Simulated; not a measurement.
**CH₂N+ (triplet): correlated methods under varied settings**

Aim: run CH₂N+ (triplet) at one geometry under a spread of methods and options, and see what each costs and gives.

The runs use an electronic-structure code, Gaussian basis; the settings change from run to run.

16 further runs of the same task are left out: 3 that didn't finish, 13 set aside as unsound or not needed.

## 1. The system

The geometry is a PBE0/def2-TZVP stationary point (not a proven minimum) of the parent state, kept for this charge and spin.

4 atoms, charge 1, spin multiplicity 3.

Atoms are counted from 1 here; the program's logs count them from 0.

Bond lengths: N1–C2 1.286 Å, N1–H3 1.022 Å, N1–H4 1.022 Å. Angles: C2–N1–H3 123.0°, C2–N1–H4 123.0°, H3–N1–H4 114.0°.

## 2. HF/STO-3G

in.yaml reads:

```yaml
crystal:
  periodic: [false, false, false]
  atoms:
    - {symbol: N, position_ang: [0.000000, 0.000000, 0.510827]}
    - {symbol: C, position_ang: [0.000000, 0.000000, -0.774802]}
    - {symbol: H, position_ang: [0.000000, 0.856858, 1.066986]}
    - {symbol: H, position_ang: [0.000000, -0.856858, 1.066986]}
basis:
  gaussian: {orbitals: STO-3G, point_charges: [{charge: -0.50, position_ang: [3.986, -0.930, 0.532]}]}
total_charge: 1
magnetization: {spin_polarized: false, initial_magnetization: 2}
hamiltonian: {xc: hf}
output: {orbitals: {seedname: orbitals}}
```

The run is started by

```console
$ dft run in.yaml --threads 1 --pin off --events-out ev --progress --plain --max-ram 2393MiB
```

Output:

```text
Functional definition: HF
  name "HF"
  cite "Fock, Z. Phys. 61, 126 (1930) doi:10.1007/BF01340294"
  parent pbe
  exchange = exact_x
  correlation = 0
160 factors; integrals over basis functions are off by at most 4.9e-5 eV
mean field evaluation 1: about -2500.8162 eV, gradient 1.6e1 eV
mean field evaluation 2: about -2500.8626 eV, gradient 1.6e1 eV
mean field evaluation 4: about -2502.2874 eV, gradient 1.9e0 eV
mean field evaluation 8: about -2502.3139 eV, gradient 3.8e-2 eV
mean field -2502.31390414 eV, -91.9583398478 hartree, gradient 5.3e-5 eV, S^2 2.000000; 0 other end points of the search recorded, 0 dependent functions left out
reference -2502.31390414 eV, -91.9583398478 hartree; 8, 6 occupied and 4, 6 virtual orbitals, 160 factors
Total energy: -2502.31390414 eV, -91.9583398478 hartree
```

It took 0.06 s on 1 thread of Arm Neoverse V1, shared host.

## 3. CASSCF(10,7)/cc-pVDZ

in.yaml, as its differences from that of step 2:

```diff
@@ -8,6 +8,6 @@
 basis:
-  gaussian: {orbitals: STO-3G, point_charges: [{charge: -0.50, position_ang: [3.986, -0.930, 0.532]}]}
+  gaussian: {orbitals: cc-pVDZ}
 total_charge: 1
 magnetization: {spin_polarized: false, initial_magnetization: 2}
-hamiltonian: {xc: hf}
-output: {orbitals: {seedname: orbitals}}
+correlation: {active_space: {window: {electrons: 10, orbitals: 7}, states: [{multiplicity: 3, weights: [1, 1, 0.5, 1]}], root: 0}}
+scf: {lower_state_search: off}
```

Same command.

Output:

```text
Functional definition: HF
  name "HF"
  cite "Fock, Z. Phys. 61, 126 (1930) doi:10.1007/BF01340294"
  parent pbe
  exchange = exact_x
  correlation = 0
these checks for a lower state are left out or cut short: stability, starts, cluster_reference, orbital_swaps, neighbouring_geometries, increment
712 factors; integrals over basis functions are off by at most 2.2e-7 eV
mean field evaluation 1: about -2527.7639 eV, gradient 3.8e1 eV
mean field evaluation 2: about -2527.7642 eV, gradient 3.8e1 eV
mean field evaluation 4: about -2531.6566 eV, gradient 4.1e0 eV
mean field evaluation 8: about -2531.7601 eV, gradient 1.2e-1 eV
mean field -2531.76020232 eV, -93.0404713464 hartree, gradient 9.9e-7 eV, S^2 2.000000; 0 other end points of the search recorded, 0 dependent functions left out
reference -2531.76020232 eV, -93.0404713464 hartree; 8, 6 occupied and 30, 32 virtual orbitals, 712 factors
state -2532.55631978 eV, -93.0697281234 hartree
state -2529.96222666 eV, -92.9743969599 hartree
state -2528.85024692 eV, -92.9335324579 hartree
state -2528.73831526 eV, -92.9294190453 hartree
Total energy: -2532.55631978 eV, -93.0697281234 hartree
Checks for a lower state left out: stability, starts, cluster_reference, orbital_swaps, neighbouring_geometries, increment
```

It took 0.42 s on 1 thread of Arm Neoverse V1, shared host.

From the report: 441 determinants; active occupations (of the averaged states) 2.00, 1.99, 1.99, 1.54, 1.37, 0.60, 0.51.

## 4. MRCISD+Q(2,4)/6-31G

in.yaml reads:

```yaml
crystal:
  periodic: [false, false, false]
  atoms:
    - {symbol: N, position_ang: [0.000000, 0.000000, 0.510827]}
    - {symbol: C, position_ang: [0.000000, 0.000000, -0.774802]}
    - {symbol: H, position_ang: [0.000000, 0.856858, 1.066986]}
    - {symbol: H, position_ang: [0.000000, -0.856858, 1.066986]}
basis:
  gaussian: {orbitals: 6-31G}
total_charge: 1
magnetization: {spin_polarized: false, initial_magnetization: 2}
correlation: {method: fic_mrcisd_q, electrons: valence, active_space: {window: {electrons: 2, orbitals: 4}, states: [{multiplicity: 3, weights: [1, 1]}]}}
```

Same command.

Output:

```text
Functional definition: HF
  name "HF"
  cite "Fock, Z. Phys. 61, 126 (1930) doi:10.1007/BF01340294"
  parent pbe
  exchange = exact_x
  correlation = 0
515 factors; integrals over basis functions are off by at most 1.8e-7 eV
mean field evaluation 1: about -2527.0601 eV, gradient 3.6e1 eV
mean field evaluation 2: about -2527.0660 eV, gradient 3.6e1 eV
mean field evaluation 4: about -2530.5552 eV, gradient 3.6e0 eV
mean field evaluation 8: about -2530.6299 eV, gradient 6.8e-4 eV
mean field evaluation 16: about -2528.1969 eV, gradient 4.4e-5 eV
mean field -2530.62990249 eV, -92.9989335938 hartree, gradient 1.9e-6 eV, S^2 2.000000; 3 other end points of the search recorded, 0 dependent functions left out
reference -2530.62990249 eV, -92.9989335938 hartree; 8, 6 occupied and 14, 16 virtual orbitals, 515 factors
state -2530.57416648 eV, -92.9968853334 hartree
state -2528.13787749 eV, -92.9073533642 hartree
contracted CI cycle   1: correlation 0.00000000 eV, 0.0000000000 hartree, residual 1.83e1 eV
contracted CI cycle   2: correlation -4.17778944 eV, -0.1535309302 hartree, residual 3.79e0 eV
contracted CI cycle   3: correlation -4.49769261 eV, -0.1652871549 hartree, residual 1.64e0 eV
contracted CI cycle   4: correlation -4.55368656 eV, -0.1673448943 hartree, residual 6.40e-1 eV
contracted CI cycle   5: correlation -4.56188847 eV, -0.1676463092 hartree, residual 2.09e-1 eV
contracted CI cycle   6: correlation -4.56270305 eV, -0.1676762442 hartree, residual 5.65e-2 eV
contracted CI cycle   7: correlation -4.56276454 eV, -0.1676785042 hartree, residual 1.58e-2 eV
contracted CI cycle   8: correlation -4.56276988 eV, -0.1676787002 hartree, residual 5.10e-3 eV
contracted CI cycle   9: correlation -4.56277036 eV, -0.1676787181 hartree, residual 1.36e-3 eV
state -2530.57416648 eV, -92.9968853334 hartree; corrected -2535.58492726 eV, -93.1810273957 hartree
contracted CI cycle   1: correlation 0.00000000 eV, 0.0000000000 hartree, residual 1.76e1 eV
contracted CI cycle   2: correlation -3.80328219 eV, -0.1397680426 hartree, residual 3.21e0 eV
contracted CI cycle   3: correlation -3.98841380 eV, -0.1465715037 hartree, residual 9.22e-1 eV
contracted CI cycle   4: correlation -4.00393363 eV, -0.1471418469 hartree, residual 2.56e-1 eV
contracted CI cycle   5: correlation -4.00530435 eV, -0.1471922200 hartree, residual 9.03e-2 eV
contracted CI cycle   6: correlation -4.00545618 eV, -0.1471977995 hartree, residual 2.67e-2 eV
contracted CI cycle   7: correlation -4.00547094 eV, -0.1471983420 hartree, residual 7.61e-3 eV
contracted CI cycle   8: correlation -4.00547229 eV, -0.1471983917 hartree, residual 2.68e-3 eV
contracted CI cycle   9: correlation -4.00547246 eV, -0.1471983979 hartree, residual 9.46e-4 eV
state -2528.13787749 eV, -92.9073533642 hartree; corrected -2532.41264080 eV, -93.0644480184 hartree
state -2528.21384769 eV, -92.9101452179 hartree
state -2527.06872640 eV, -92.8680627864 hartree
contracted CI cycle   1: correlation 0.00000000 eV, 0.0000000000 hartree, residual 1.66e1 eV
contracted CI cycle   2: correlation -3.62907006 eV, -0.1333658649 hartree, residual 3.11e0 eV
contracted CI cycle   3: correlation -3.84142828 eV, -0.1411698856 hartree, residual 1.22e0 eV
contracted CI cycle   4: correlation -3.87864910 eV, -0.1425377255 hartree, residual 5.89e-1 eV
contracted CI cycle   5: correlation -3.88705669 eV, -0.1428466986 hartree, residual 2.54e-1 eV
contracted CI cycle   6: correlation -3.88866592 eV, -0.1429058366 hartree, residual 1.20e-1 eV
contracted CI cycle   7: correlation -3.88901461 eV, -0.1429186510 hartree, residual 5.69e-2 eV
contracted CI cycle   8: correlation -3.88909818 eV, -0.1429217219 hartree, residual 2.72e-2 eV
contracted CI cycle   9: correlation -3.88911590 eV, -0.1429223733 hartree, residual 1.17e-2 eV
contracted CI cycle  10: correlation -3.88911853 eV, -0.1429224698 hartree, residual 4.21e-3 eV
contracted CI cycle  11: correlation -3.88911888 eV, -0.1429224828 hartree, residual 1.47e-3 eV
state -2528.21384769 eV, -92.9101452179 hartree; corrected -2532.39490418 eV, -93.0637962097 hartree
contracted CI cycle   1: correlation 0.00000000 eV, 0.0000000000 hartree, residual 1.63e1 eV
contracted CI cycle   2: correlation -3.54732870 eV, -0.1303619253 hartree, residual 2.97e0 eV
contracted CI cycle   3: correlation -3.75598153 eV, -0.1380297753 hartree, residual 1.14e0 eV
contracted CI cycle   4: correlation -3.79170125 eV, -0.1393424506 hartree, residual 5.48e-1 eV
contracted CI cycle   5: correlation -3.79816828 eV, -0.1395801097 hartree, residual 2.09e-1 eV
contracted CI cycle   6: correlation -3.79914038 eV, -0.1396158338 hartree, residual 7.43e-2 eV
contracted CI cycle   7: correlation -3.79925327 eV, -0.1396199824 hartree, residual 2.51e-2 eV
contracted CI cycle   8: correlation -3.79926530 eV, -0.1396204247 hartree, residual 7.39e-3 eV
contracted CI cycle   9: correlation -3.79926630 eV, -0.1396204612 hartree, residual 2.27e-3 eV
contracted CI cycle  10: correlation -3.79926639 eV, -0.1396204646 hartree, residual 6.25e-4 eV
state -2527.06872640 eV, -92.8680627864 hartree; corrected -2531.15766514 eV, -93.0183285135 hartree
state -2530.57416648 eV, -92.9968853334 hartree; corrected -2535.58492726 eV, -93.1810273957 hartree
state -2528.13787749 eV, -92.9073533642 hartree; corrected -2532.41264080 eV, -93.0644480184 hartree
Total energy: -2533.99878403 eV, -93.1227377070 hartree
```

It took 1.5 s on 1 thread of Arm Neoverse V1, shared host.

From the report: 4 determinants; active occupations (of the averaged states) 1.00, 0.50, 0.50, 0.00.

## 5. CCSDTQ on ROHF/STO-3G

in.yaml reads:

```yaml
crystal:
  periodic: [false, false, false]
  atoms:
    - {symbol: N, position_ang: [0.000000, 0.000000, 0.510827]}
    - {symbol: C, position_ang: [0.000000, 0.000000, -0.774802]}
    - {symbol: H, position_ang: [0.000000, 0.856858, 1.066986]}
    - {symbol: H, position_ang: [0.000000, -0.856858, 1.066986]}
basis:
  gaussian: {orbitals: STO-3G, point_charges: [{charge: -1.00, position_ang: [3.642, 0.247, 0.684]}]}
total_charge: 1
magnetization: {spin_polarized: false, initial_magnetization: 2}
correlation: {method: ccsdtq, electrons: outside_noble_gas}
scf: {lower_state_search: off}
```

The command is unchanged.

Output:

```text
Functional definition: HF
  name "HF"
  cite "Fock, Z. Phys. 61, 126 (1930) doi:10.1007/BF01340294"
  parent pbe
  exchange = exact_x
  correlation = 0
these checks for a lower state are left out or cut short: stability, starts, cluster_reference, orbital_swaps, neighbouring_geometries, increment
188 factors; integrals over basis functions are off by at most 2.1e-8 eV
mean field evaluation 1: about -2502.8612 eV, gradient 1.5e1 eV
mean field evaluation 2: about -2502.9074 eV, gradient 1.5e1 eV
mean field evaluation 4: about -2504.2920 eV, gradient 1.9e0 eV
mean field evaluation 8: about -2504.3194 eV, gradient 3.9e-2 eV
mean field -2504.31944335 eV, -92.0320420544 hartree, gradient 1.8e-6 eV, S^2 2.000000; 0 other end points of the search recorded, 0 dependent functions left out
2 core orbitals not correlated: weight in the atoms' cores, before any rotation towards them, 1.000 or more for the frozen orbitals, at most 0.000 for the correlated occupied ones
reference -2504.31944335 eV, -92.0320420544 hartree; 6, 4 occupied and 4, 6 virtual orbitals, 188 factors
second order -2.43550648 eV of doubles, -0.04619394 eV of singles
cycle   1  -2.87879856 eV  change   -3.9e-1 eV  update   9.6e-2
cycle   2  -3.24053391 eV  change   -3.6e-1 eV  update   4.8e-2
cycle   3  -3.44658828 eV  change   -2.1e-1 eV  update   3.0e-2
cycle   4  -3.46228010 eV  change   -1.6e-2 eV  update   1.2e-2
cycle   5  -3.46413969 eV  change   -1.9e-3 eV  update   7.1e-3
cycle   6  -3.47454924 eV  change   -1.0e-2 eV  update   4.9e-3
cycle   7  -3.47861125 eV  change   -4.1e-3 eV  update   3.3e-3
cycle   8  -3.48236123 eV  change   -3.7e-3 eV  update   1.8e-3
cycle   9  -3.48602688 eV  change   -3.7e-3 eV  update   5.9e-4
cycle  10  -3.48504935 eV  change    9.8e-4 eV  update   1.8e-4
cycle  11  -3.48506498 eV  change   -1.6e-5 eV  update   7.7e-5
cycle  12  -3.48502949 eV  change    3.5e-5 eV  update   4.4e-5
cycle  13  -3.48508844 eV  change   -5.9e-5 eV  update   2.4e-5
cycle  14  -3.48509840 eV  change   -1.0e-5 eV  update   8.9e-6
cycle  15  -3.48509117 eV  change    7.2e-6 eV  update   4.0e-6
cycle  16  -3.48509161 eV  change   -4.5e-7 eV  update   2.2e-6
cycle  17  -3.48509096 eV  change    6.6e-7 eV  update   1.2e-6
Total energy: -2507.80453431 eV, -92.1601167848 hartree
Checks for a lower state left out: stability, starts, cluster_reference, orbital_swaps, neighbouring_geometries, increment
```

Wall time 7 s (1 thread of Arm Neoverse V1, shared host).

From the report: correlation -3.4851 eV; T1 0.043; largest double amplitude 0.18.

(Part 1 of 2 ends here.)
